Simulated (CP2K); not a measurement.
# N2 (nitrogen), step by step

We compute a geometry optimisation (GFN1-xTB), then molecular dynamics (GFN1-xTB) of N2 (nitrogen). 

The results are computed with CP2K 2026.2.

1 further run of the same task is left out (it didn't finish).

**The experiment to reproduce.**

Huber and Herzberg, Constants of Diatomic Molecules quotes, for the gas: bond length 1.09769 Å.

The results are compared with them further down.

### 1 The structure to begin with

The species is N2 (2 atoms), meant as a singlet with charge 0. SMILES: `N#N`. The coordinates come from a PBE0-D4/def2-TZVP relaxation. The run starts from this shape.

Bond lengths: N1–N2 1.090 Å.

### 2 A geometry optimisation at GFN1-xTB (run 1)

job.inp reads:

```
&FORCE_EVAL
    METHOD QS
    &DFT
        &QS
            METHOD XTB
            EPS_DEFAULT 1.0E-10
            &XTB
                GFN_TYPE 1
                CHECK_ATOMIC_CHARGES F
            &END
        &END
        &POISSON
            PERIODIC NONE
            POISSON_SOLVER ANALYTIC
        &END
        &SCF
            SCF_GUESS ATOMIC
            EPS_SCF 1.0E-07
            MAX_SCF 100
            ADDED_MOS 2
            &DIAGONALIZATION
                ALGORITHM STANDARD
            &END
            &MIXING
                METHOD BROYDEN_MIXING
                ALPHA 0.4
                NBUFFER 8
            &END
            &SMEAR ON
                METHOD FERMI_DIRAC
                ELECTRONIC_TEMPERATURE [K] 300
            &END
        &END
        &PRINT
            &MOMENTS
                PERIODIC F
                REFERENCE COM
                MAX_MOMENT 1
            &END
            &MULLIKEN OFF
            &END
            &HIRSHFELD OFF
            &END
        &END
    &END
    &SUBSYS
        &CELL
            ABC 10.9 10.3 10.5
            PERIODIC NONE
        &END
        &COORD
            N      5.915500     4.999700     5.489800
            N      4.984500     5.300300     5.010200
        &END
    &END
&END
&MOTION
    &GEO_OPT
        OPTIMIZER BFGS
        MAX_ITER 100
        MAX_FORCE 4.5E-04
        RMS_FORCE 3.0E-04
    &END
    &PRINT
        &TRAJECTORY
            &EACH
                GEO_OPT 1
            &END
        &END
        &FORCES ON
            &EACH
                GEO_OPT 1
            &END
        &END
        &RESTART OFF
        &END
        &RESTART_HISTORY OFF
        &END
    &END
&END
&GLOBAL
    PROJECT job
    RUN_TYPE GEO_OPT
    PRINT_LEVEL LOW
&END
```

The run is started by

```console
OMP_NUM_THREADS=1 cp2k.psmp job.inp > job.out
```

The log of the run:

```text
CP2K| version string:                                       CP2K version 2026.2
[...]
 GLOBAL| Method name                                                        CP2K
[...]
 GLOBAL| Run type                                                        GEO_OPT
[...]
                             - Atoms:                                          2
[...]
                             - Spherical basis functions:                      8
[...]
 Number of electrons:                                                         10
[...]
     1 NoMix/Diag. 0.40E+00    0.0     0.00008545        -6.3332838316 -6.33E+00
[...]
  *** SCF run converged in     5 steps ***
[...]
 ENERGY| Total FORCE_EVAL ( QS ) energy [hartree]             -6.333283835270194
[...]
 OPT| Step number                                                              0
[...]
 OPT| Total energy [hartree]                                       -6.3332838353
[...]
 OPT| Step number                                                              1
[...]
 OPT| Total energy [hartree]                                       -6.3335012587
[...]
 OPT| Step number                                                              2
[...]
 OPT| Total energy [hartree]                                       -6.3335046637
[...]
 ***                    GEOMETRY OPTIMIZATION COMPLETED                      ***
[...]
     5 Broy./Diag. 0.40E+00    0.0     0.00000002        -6.3335046638  1.19E-08
  *** SCF run converged in     5 steps ***
[...]
  Fermi energy:                                                -0.33202987092707
[...]
 TB_DIPOLE| Moment [Debye]         -0.00000001       0.00000000      -0.00000000
 TB_DIPOLE| Derivative [a.u.]       0.00000000       0.00000000       0.00000000
 ENERGY| Total FORCE_EVAL ( QS ) energy [hartree]             -6.333504663769877
[...]
```

Wall time 0.34 s (1 thread of Arm Neoverse V1, shared host).

Steps, from the record of the run:

| step | energy from the first frame kept (eV) | largest force (eV/Å) |
| --- | --- | --- |
| 1 | 0.0000 | 0.1639 |
| 2 | -0.0001 | 0.0057 |
| 3 | -0.0001 | 0.0057 |

After the run. Bond lengths: N1–N2 1.099 Å.

### 3 Molecular dynamics at GFN1-xTB (NVT dynamics, thermostat CSVR) (run 2)

mol.inp reads:

```
&GLOBAL
  PROJECT_NAME mol
  RUN_TYPE MD
  PRINT_LEVEL LOW
  SEED 4286
&END GLOBAL
&FORCE_EVAL
  METHOD Quickstep
  &DFT
    CHARGE 0
    MULTIPLICITY 1
    &QS
      METHOD XTB
      EPS_DEFAULT 1.0E-10
      &XTB
        GFN_TYPE 1
        CHECK_ATOMIC_CHARGES F
      &END XTB
    &END QS
    &POISSON
      PERIODIC NONE
      POISSON_SOLVER ANALYTIC
    &END POISSON
    &SCF
      SCF_GUESS ATOMIC
      EPS_SCF 1.0E-07
      MAX_SCF 100
      ADDED_MOS 2
      &DIAGONALIZATION
        ALGORITHM STANDARD
      &END DIAGONALIZATION
      &MIXING
        METHOD BROYDEN_MIXING
        ALPHA 0.4
        NBUFFER 8
      &END MIXING
      &SMEAR ON
        METHOD FERMI_DIRAC
        ELECTRONIC_TEMPERATURE [K] 300
      &END SMEAR
    &END SCF
    &PRINT
      &MOMENTS
        PERIODIC F
        REFERENCE COM
        MAX_MOMENT 1
      &END MOMENTS
      &MULLIKEN OFF
      &END MULLIKEN
      &HIRSHFELD OFF
      &END HIRSHFELD
    &END PRINT
  &END DFT
  &SUBSYS
    &CELL
      ABC [angstrom] 10.9 10.3 10.5
      PERIODIC NONE
    &END CELL
    &COORD
      N      5.919353     4.998456     5.491785
      N      4.980647     5.301544     5.008215
    &END COORD
  &END SUBSYS
&END FORCE_EVAL
&MOTION
  &MD
    ENSEMBLE NVT
    STEPS 50
    TIMESTEP 0.25
    TEMPERATURE 300
    &THERMOSTAT
      TYPE CSVR
      REGION GLOBAL
      &CSVR
        TIMECON [fs] 50
      &END CSVR
    &END THERMOSTAT
  &END MD
  &PRINT
    &TRAJECTORY
      &EACH
        MD 1
      &END EACH
    &END TRAJECTORY
    &FORCES ON
      &EACH
        MD 1
      &END EACH
    &END FORCES
    &RESTART OFF
    &END RESTART
    &RESTART_HISTORY OFF
    &END RESTART_HISTORY
  &END PRINT
&END MOTION
```

The run is started by

```console
OMP_NUM_THREADS=1 cp2k.psmp -i mol.inp > mol.out 2>&1
```

The log of the run:

```text
CP2K| version string:                                       CP2K version 2026.2
[...]
 GLOBAL| Method name                                                        CP2K
[...]
 GLOBAL| Run type                                                             MD
[...]
                             - Atoms:                                          2
[...]
                             - Spherical basis functions:                      8
[...]
 Number of electrons:                                                         10
[...]
     1 NoMix/Diag. 0.40E+00    0.0     0.00008423        -6.3335046603 -6.33E+00
[...]
  *** SCF run converged in     5 steps ***
[...]
 ENERGY| Total FORCE_EVAL ( QS ) energy [hartree]             -6.333504663885873
[...]
 MD| Step number                                                               1
[...]
     9 Broy./Diag. 0.40E+00    0.0     0.00000008        -6.3334944261 -5.77E-14
  *** SCF run converged in     9 steps ***
[...]
  Fermi energy:                                                -0.33299568858614
[...]
 TB_DIPOLE| Moment [Debye]         -0.00000082       0.00000021      -0.00000037
 TB_DIPOLE| Derivative [a.u.]      -0.00000000      -0.00000000       0.00000000
 ENERGY| Total FORCE_EVAL ( QS ) energy [hartree]             -6.333494426125985
[...]
 MD| Temperature [K]                             595.957189           351.316073
[...]
```

It took 1.1 s on 1 thread of Arm Neoverse V1, shared host.

The path in brief:

| step | potential energy change (eV) | largest force (eV/Å) | temperature (K) |
| --- | --- | --- | --- |
| 0 | 0.0000 | 0.0056 | 300 |
| 3 | 0.0001 | 0.1907 | 196 |
| 6 | 0.0004 | 0.3473 | 226 |
| 9 | 0.0008 | 0.4922 | 300 |
| 12 | 0.0011 | 0.5769 | 206 |
| 15 | 0.0012 | 0.5902 | 270 |
| 18 | 0.0009 | 0.5269 | 497 |
| 21 | 0.0005 | 0.3935 | 456 |
| 24 | 0.0002 | 0.2110 | 478 |
| 27 | 0.0000 | 0.0172 | 457 |
| 30 | 0.0001 | 0.1784 | 339 |
| 33 | 0.0004 | 0.3280 | 333 |
| 36 | 0.0007 | 0.4486 | 335 |
| 39 | 0.0009 | 0.5193 | 288 |
| 42 | 0.0010 | 0.5333 | 322 |
| 45 | 0.0008 | 0.4917 | 398 |
| 48 | 0.0005 | 0.3845 | 530 |
| 50 | 0.0003 | 0.2834 | 596 |

### 4 Summary of results

| quantity | value |
| --- | --- |
| run 1, GFN1-xTB: total energy at the end | -6.33350 Eh |
| run 1, GFN1-xTB: dipole moment (from atomic charges alone) | 0.00 D |
| run 1, GFN1-xTB: bond length | 1.099 Å |
| run 1, GFN1-xTB: dispersion energy | -0.42 kJ/mol |
| run 2, GFN1-xTB: potential energy of the last frame | -6.33349 Eh |

In words: The optimisation (run 1, GFN1-xTB) took 2 steps and changed the energy by -0.006 eV. At GFN1-xTB: Experiment gives 1.098 Å for the bond length (Huber and Herzberg, Constants of Diatomic Molecules), so the computed value is within 0.001 Å. The run spans only 12 fs, so it is not equilibrated: the temperature averages 378 K over its second half, against 300 K at the start.
